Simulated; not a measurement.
# CHN (singlet): inputs that go wrong at distance N1–C2 = 0.937 Å

1 input is run for CHN (singlet) as typed; the log has to tell whether the result can be used and what must change.

Computed with an electronic-structure code, Gaussian basis. Level: the settings change from run to run.

27 further runs of the same task are left out: 1 for a known fault of the program, 23 that didn't finish, 3 set aside as unsound or not needed.

## 1. What is computed

The geometry derives from a PBE0/def2-TZVP stationary point (not a proven minimum). One bond is set to the value named and the two fragments are kept rigid.

3 atoms, charge 0, spin multiplicity 1.

Atoms are counted from 1 here; the program's logs count them from 0.

Bond lengths: N1–C2 0.937 Å, C2–H3 1.069 Å. Angles: N1–C2–H3 180.0°.

## 2. Try 1

The input, in.yaml:

```yaml
crystal:
  periodic: [false, false, false]
  atoms:
    - {symbol: N, position_ang: [0.050000, 0.050000, 0.256092]}
    - {symbol: C, position_ang: [0.000000, 0.000000, -0.043908]}
    - {symbol: H, position_ang: [0.000000, 0.000000, 1.024817]}
basis:
  gaussian: {orbitals: STO-3G}
magnetization: {spin_polarized: false}
correlation: {method: bccd, electrons: all}
```

The run is started by

```bash
$ dft run in.yaml --threads 1 --pin off --events-out ev --progress --plain --max-ram 2393MiB
```

The log of the run:

```text
Functional definition: HF
  name "HF"
  cite "Fock, Z. Phys. 61, 126 (1930) doi:10.1007/BF01340294"
  parent pbe
  exchange = exact_x
  correlation = 0
143 factors; integrals over basis functions are off by at most 3.7e-5 eV
mean field evaluation 1: about -1943.8842 eV, gradient 2.3e1 eV
mean field evaluation 2: about -1943.9871 eV, gradient 2.3e1 eV
mean field evaluation 4: about -1944.9036 eV, gradient 8.8e-1 eV
mean field evaluation 8: about -1944.9047 eV, gradient 3.8e-6 eV
mean field evaluation 16: about -1944.9046 eV, gradient 1.7e-1 eV
a density is far from that of the atoms, so the factors are made again for it
154 factors; integrals over basis functions are off by at most 2.6e-6 eV
mean field evaluation 32: about -1944.9048 eV, gradient 3.8e-6 eV
mean field -1944.90480611 eV, -71.4739333207 hartree, gradient 1.3e-6 eV, S^2 0.000000; 1 other end points of the search recorded, 0 dependent functions left out
reference -1944.90480611 eV, -71.4739333207 hartree; 7, 7 occupied and 4, 4 virtual orbitals, 154 factors
second order -1.15234454 eV of doubles, -0.00000000 eV of singles
cycle   1  -1.31387785 eV  change   -1.6e-1 eV  update   2.1e-2
cycle   2  -1.36123892 eV  change   -4.7e-2 eV  update   6.6e-3
cycle   3  -1.36080611 eV  change    4.3e-4 eV  update   1.0e-3
cycle   4  -1.36096262 eV  change   -1.6e-4 eV  update   2.6e-4
cycle   5  -1.36091751 eV  change    4.5e-5 eV  update   3.6e-5
cycle   6  -1.36092231 eV  change   -4.8e-6 eV  update   1.0e-5
Total energy: -1946.26572842 eV, -71.5239462930 hartree
```

It took 0.18 s on 1 thread of Arm Neoverse V1, shared host.

**Diagnosis.** The run converged, which proves nothing about the input. One atom lies on top of another. The shortest distance is 0.31 Å, against 0.94 Å in the geometry of step 1. Its energy belongs to another geometry. To mend it, restore its position.

## 3. Summary

| try | level | ended | cause | time |
| --- | --- | --- | --- | --- |
| 1 | BCCD on RHF/STO-3G | converged | one atom lies on top of another | 0.18 s |

1 converged. The input that converges on a wrong geometry or spin is the dangerous one: no error points at it, so geometry and ⟨S²⟩ have to be checked.
